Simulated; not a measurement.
## Property card for H2CI2

All numbers below come from an electronic-structure code, DFT PBEsol, scalar-relativistic, plane waves, PAW.

Settings: cutoff 420 eV, Γ-centred mesh 6×6×6 on the computed 5-atom cell, Gaussian smearing of 0.02 eV; no spin polarisation.

The structure is relaxed at this level of theory with its symmetry kept.

```
H C I
1.0
     0.00000    6.31333    2.34738
     3.63149    0.00000    2.34738
     3.63149    6.31333    0.00000
H C I
2 1 2
Direct
  0.73790 0.98886 0.26210
  0.98886 0.73790 0.01114
  0.99374 0.99374 0.00626
  0.38851 0.10702 0.89298
  0.10702 0.38851 0.61149
```

**Question.** Formation energy from the elements' standard states (uncorrected)?

**Answer.** +0.081 eV/atom.

**Question.** Kohn–Sham band gap?

**Answer.** 2.64 eV, indirect from Γ to Y.

**Question.** Löwdin character of the top 1 eV of the valence band?

**Answer.** I 5p 93 %.

**Question.** Löwdin character of the lowest 1 eV of the conduction band?

**Answer.** I 5p 49 %, C 2p 20 %, C 2s 17 %, unprojected 10 %.

**Question.** Electron masses at the edge by Cartesian direction of the standard setting (m_e; degenerate bands sorted by energy; no spin-orbit coupling)?

**Answer.** x: 0.96; y: 0.66; z: 0.75.

**Question.** Hole masses at the edge by Cartesian direction of the standard setting (m_e; degenerate bands sorted by energy; no spin-orbit coupling)?

**Answer.** x: 4.3; y: 4.2; z: 0.97.

**Question.** Bulk modulus?

**Answer.** 6.9 GPa.

**Question.** Its pressure derivative?

**Answer.** 8.9.

Spin-orbit coupling is left out, which matters for the bands of heavy elements. 

Cost: 8 runs of about 9.2 core-minutes in all, on Arm Neoverse V1 (shared hosts).